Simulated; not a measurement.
**BH₂+ (triplet): one geometry, many settings**

Aim: run BH₂+ (triplet) at one geometry under a spread of methods and options, and see what each costs and gives.

Computed with an electronic-structure code, Gaussian basis. Level: the settings change from run to run.

19 further runs of the same task are left out: 2 for a known fault of the program, 5 that didn't finish, 12 set aside as unsound or not needed.

## Step 1: The geometry

The geometry is a PBE0/def2-TZVP stationary point (not a proven minimum).

3 atoms, charge 1, spin multiplicity 3.

Atoms are counted from 1 here; the program's logs count them from 0.

Bond lengths: B1–H2 1.291 Å, B1–H3 1.291 Å. Angles: H2–B1–H3 66.8°.

## Step 2: CCSD on UHF/aug-cc-pVDZ

Input file in.yaml:

```yaml
crystal:
  periodic: [false, false, false]
  atoms:
    - {symbol: B, position_ang: [0.000000, 0.000000, -0.169375]}
    - {symbol: H, position_ang: [0.000000, 0.710556, 0.908347]}
    - {symbol: H, position_ang: [0.000000, -0.710556, 0.908347]}
basis:
  gaussian: {orbitals: aug-cc-pVDZ}
total_charge: 1
magnetization: {spin_polarized: true, initial_magnetization: 2}
correlation: {method: ccsd, electrons: valence}
accuracy: high
scf: {lower_state_search: off}
```

The run is started by

```bash
$ dft run in.yaml --threads 1 --pin off --events-out ev --progress --plain --max-ram 2393MiB
```

The program printed:

```text
Functional definition: HF
  name "HF"
  cite "Fock, Z. Phys. 61, 126 (1930) doi:10.1007/BF01340294"
  parent pbe
  exchange = exact_x
  correlation = 0
these checks for a lower state are left out or cut short: stability, starts, cluster_reference, orbital_swaps, neighbouring_geometries, increment
760 factors; integrals over basis functions are off by at most 2.7e-9 eV
mean field evaluation 1: about -688.7118 eV, gradient 7.1e0 eV
mean field evaluation 2: about -688.7122 eV, gradient 7.1e0 eV
mean field evaluation 4: about -689.4366 eV, gradient 7.5e-1 eV
mean field evaluation 8: about -689.4502 eV, gradient 3.7e-3 eV
mean field -689.45021989 eV, -25.3368282548 hartree, gradient 2.9e-8 eV, S^2 2.008361; 0 other end points of the search recorded, 0 dependent functions left out
1 core orbitals not correlated: weight in the atoms' cores, before any rotation towards them, 1.000 or more for the frozen orbitals, at most 0.000 for the correlated occupied ones
reference -689.45021989 eV, -25.3368282548 hartree; 3, 1 occupied and 37, 39 virtual orbitals, 760 factors
second order -1.21154560 eV of doubles, -0.00000000 eV of singles
cycle   1  -1.49855754 eV  change   -2.9e-1 eV  update   4.3e-2
cycle   2  -1.63703404 eV  change   -1.4e-1 eV  update   1.9e-2
cycle   3  -1.64642441 eV  change   -9.4e-3 eV  update   6.0e-3
cycle   4  -1.64855603 eV  change   -2.1e-3 eV  update   1.7e-3
cycle   5  -1.64785094 eV  change    7.1e-4 eV  update   4.8e-4
cycle   6  -1.64828103 eV  change   -4.3e-4 eV  update   1.4e-4
cycle   7  -1.64818490 eV  change    9.6e-5 eV  update   3.3e-5
cycle   8  -1.64818770 eV  change   -2.8e-6 eV  update   7.7e-6
cycle   9  -1.64819326 eV  change   -5.6e-6 eV  update   2.2e-6
cycle  10  -1.64819188 eV  change    1.4e-6 eV  update   6.6e-7
cycle  11  -1.64819187 eV  change    7.1e-9 eV  update   1.9e-7
cycle  12  -1.64819191 eV  change   -4.4e-8 eV  update   6.2e-8
cycle  13  -1.64819193 eV  change   -1.4e-8 eV  update   1.9e-8
cycle  14  -1.64819192 eV  change    1.1e-8 eV  update   1.1e-8
cycle  15  -1.64819189 eV  change    2.6e-8 eV  update   4.3e-8
cycle  16  -1.64819188 eV  change    5.5e-9 eV  update   1.5e-8
cycle  17  -1.64819188 eV  change   6.6e-11 eV  update   4.3e-9
cycle  18  -1.64819188 eV  change   4.2e-11 eV  update   1.3e-9
cycle  19  -1.64819188 eV  change   1.9e-10 eV  update  3.9e-10
Total energy: -691.09841177 eV, -25.3973981893 hartree
Checks for a lower state left out: stability, starts, cluster_reference, orbital_swaps, neighbouring_geometries, increment
```

Run time: 0.84 s. Hardware: 1 thread of Arm Neoverse V1, shared host.

From the report: ⟨S²⟩ of the determinant 2.008 (pure triplet: 2.00); correlation -1.6482 eV; T1 0.014; largest double amplitude 0.06.

## Step 3: MRCISD+Q(4,7)/6-31++G**

Input file in.yaml:

```yaml
crystal:
  periodic: [false, false, false]
  atoms:
    - {symbol: B, position_ang: [0.000000, 0.000000, -0.169375]}
    - {symbol: H, position_ang: [0.000000, 0.710556, 0.908347]}
    - {symbol: H, position_ang: [0.000000, -0.710556, 0.908347]}
basis:
  gaussian: {orbitals: "6-31++G**"}
total_charge: 1
magnetization: {spin_polarized: false, initial_magnetization: 2}
correlation: {method: fic_mrcisd_q, electrons: outside_noble_gas, active_space: {window: {electrons: 4, orbitals: 7}}}
```

Launched as before.

The program printed:

```text
Functional definition: HF
  name "HF"
  cite "Fock, Z. Phys. 61, 126 (1930) doi:10.1007/BF01340294"
  parent pbe
  exchange = exact_x
  correlation = 0
279 factors; integrals over basis functions are off by at most 1.1e-3 eV
mean field evaluation 1: about -688.5343 eV, gradient 6.9e0 eV
mean field evaluation 2: about -688.5365 eV, gradient 6.9e0 eV
mean field evaluation 4: about -689.2309 eV, gradient 7.0e-1 eV
mean field evaluation 8: about -689.2390 eV, gradient 9.1e-4 eV
mean field -689.23898587 eV, -25.3290655479 hartree, gradient 2.5e-6 eV, S^2 2.000000; 0 other end points of the search recorded, 0 dependent functions left out
reference -689.23898587 eV, -25.3290655479 hartree; 4, 2 occupied and 27, 29 virtual orbitals, 279 factors
state -690.33239441 eV, -25.3692475704 hartree
contracted CI cycle   1: correlation 0.00000000 eV, 0.0000000000 hartree, residual 6.92e0 eV
contracted CI cycle   2: correlation -0.60821506 eV, -0.0223514911 hartree, residual 1.35e0 eV
contracted CI cycle   3: correlation -0.63104215 eV, -0.0231903712 hartree, residual 2.61e-1 eV
contracted CI cycle   4: correlation -0.63192392 eV, -0.0232227757 hartree, residual 5.30e-2 eV
contracted CI cycle   5: correlation -0.63195921 eV, -0.0232240726 hartree, residual 1.12e-2 eV
contracted CI cycle   6: correlation -0.63196069 eV, -0.0232241269 hartree, residual 2.15e-3 eV
contracted CI cycle   7: correlation -0.63196074 eV, -0.0232241287 hartree, residual 4.04e-4 eV
state -690.33239441 eV, -25.3692475704 hartree; corrected -690.97086762 eV, -25.3927110282 hartree
Total energy: -690.97086762 eV, -25.3927110282 hartree
```

Run time: 1.9 s. Hardware: 1 thread of Arm Neoverse V1, shared host.

From the report: 128 determinants; active occupations 1.96, 1.00, 0.99, 0.02, 0.01, 0.01, 0.00.

## Step 4: CCSDT(Q)/B/6-31G*

Input file in.yaml:

```yaml
crystal:
  periodic: [false, false, false]
  atoms:
    - {symbol: B, position_ang: [0.000000, 0.000000, -0.169375]}
    - {symbol: H, position_ang: [0.000000, 0.710556, 0.908347]}
    - {symbol: H, position_ang: [0.000000, -0.710556, 0.908347]}
basis:
  gaussian: {orbitals: "6-31G*"}
total_charge: 1
magnetization: {spin_polarized: false, initial_magnetization: 2}
hamiltonian: {xc: {name: B3LYP}}
correlation: {method: ccsdt_q_b, electrons: outside_noble_gas}
```

Launched as before.

The program printed:

```text
Functional definition: B3LYP
  name "B3LYP"
  cite "Stephens, Devlin, Chabalowski & Frisch, J. Phys. Chem. 98, 11623 (1994) doi:10.1021/j100096a001"
  cite "Becke, Phys. Rev. A 38, 3098 (1988) doi:10.1103/PhysRevA.38.3098"
  cite "Lee, Yang & Parr, Phys. Rev. B 37, 785 (1988) doi:10.1103/PhysRevB.37.785"
  cite "Vosko, Wilk & Nusair, Can. J. Phys. 58, 1200 (1980) doi:10.1139/p80-159"
  parameter a0 = 0.2
  parameter ax = 0.72
  parameter ac = 0.81
  exchange = (1 - a0 - ax)*slater_x + ax*b88_x + a0*exact_x
  correlation = (1 - ac)*vwn_rpa_c + ac*lyp_c
333 factors; integrals over basis functions are off by at most 8.8e-8 eV
mean field evaluation 1: about -693.0952 eV, gradient 7.2e0 eV
mean field evaluation 2: about -693.0922 eV, gradient 7.2e0 eV
mean field evaluation 4: about -693.3232 eV, gradient 4.2e-1 eV
mean field evaluation 8: about -693.3243 eV, gradient 9.0e-4 eV
mean field -693.32430884 eV, -25.4791983978 hartree, gradient 3.3e-6 eV, S^2 2.000000; 0 other end points of the search recorded, 0 dependent functions left out
mean field evaluation 16: about -689.0486 eV, gradient 2.7e0 eV
1 core orbitals not correlated: weight in the atoms' cores, before any rotation towards them, 1.000 or more for the frozen orbitals, at most 0.000 for the correlated occupied ones
reference -689.00150744 eV, -25.3203383763 hartree; 3, 1 occupied and 15, 17 virtual orbitals, 333 factors
second order -1.08147577 eV of doubles, -0.09989182 eV of singles
cycle   1  -1.43243190 eV  change   -2.5e-1 eV  update   4.1e-2
cycle   2  -1.56994915 eV  change   -1.4e-1 eV  update   1.9e-2
cycle   3  -1.58466112 eV  change   -1.5e-2 eV  update   6.6e-3
cycle   4  -1.58704891 eV  change   -2.4e-3 eV  update   2.1e-3
cycle   5  -1.58649080 eV  change    5.6e-4 eV  update   7.3e-4
cycle   6  -1.58670650 eV  change   -2.2e-4 eV  update   2.4e-4
cycle   7  -1.58676463 eV  change   -5.8e-5 eV  update   5.9e-5
cycle   8  -1.58673689 eV  change    2.8e-5 eV  update   1.3e-5
cycle   9  -1.58674561 eV  change   -8.7e-6 eV  update   3.8e-6
cycle  10  -1.58674565 eV  change   -3.8e-8 eV  update   1.2e-6
cycle  11  -1.58674573 eV  change   -7.6e-8 eV  update   3.7e-7
perturbative correction -0.00010980 eV, -0.0000040350 hartree
Total energy: -690.58836296 eV, -25.3786542412 hartree
```

Wall time 1.3 s (1 thread of Arm Neoverse V1, shared host).

From the report: correlation -1.5869 eV; T1 0.018; largest double amplitude 0.08. The orbitals are Kohn-Sham ones, so correlation energy and T1 don't compare with those on Hartree-Fock orbitals.

## Step 5: CISD/def2-SVPD

Input file in.yaml:

```yaml
crystal:
  periodic: [false, false, false]
  atoms:
    - {symbol: B, position_ang: [0.000000, 0.000000, -0.169375]}
    - {symbol: H, position_ang: [0.000000, 0.710556, 0.908347]}
    - {symbol: H, position_ang: [0.000000, -0.710556, 0.908347]}
basis:
  gaussian: {orbitals: def2-SVPD}
total_charge: 1
magnetization: {spin_polarized: false, initial_magnetization: 2}
correlation: {active_space: {ras: {orbitals: [1, 2, 32], electrons: 4, max_holes: 2, max_particles: 2}, fixed_orbitals: true}}
output: {forces: true}
```

Same command.

The program printed:

```text
Functional definition: HF
  name "HF"
  cite "Fock, Z. Phys. 61, 126 (1930) doi:10.1007/BF01340294"
  parent pbe
  exchange = exact_x
  correlation = 0
360 factors; integrals over basis functions are off by at most 2.2e-3 eV
mean field evaluation 1: about -688.0054 eV, gradient 6.7e0 eV
mean field evaluation 2: about -688.0052 eV, gradient 6.7e0 eV
mean field evaluation 4: about -688.7090 eV, gradient 6.4e-1 eV
mean field evaluation 8: about -688.7161 eV, gradient 7.1e-4 eV
mean field -688.71610780 eV, -25.3098501333 hartree, gradient 3.0e-6 eV, S^2 2.000000; 0 other end points of the search recorded, 0 dependent functions left out
reference -688.71610780 eV, -25.3098501333 hartree; 4, 2 occupied and 32, 34 virtual orbitals, 360 factors
state -690.46395555 eV, -25.3740823531 hartree
the calculation of the forces begins
Total energy: -690.46395555 eV, -25.3740823531 hartree
Atom 0 at     0.000000     0.000000    -0.169375 Å, force    -0.000000    -0.000000    -0.155734 eV/Å
Atom 1 at     0.000000     0.710556     0.908347 Å, force    -0.000000     0.036776     0.077867 eV/Å
Atom 2 at     0.000000    -0.710556     0.908347 Å, force     0.000000    -0.036776     0.077867 eV/Å
Dipole moment:     0.000000     0.000000     0.181298 e Å
```

Run time: 0.99 s. Hardware: 1 thread of Arm Neoverse V1, shared host.

From the report: 3,646 determinants.

(Part 1 of 2 ends here.)
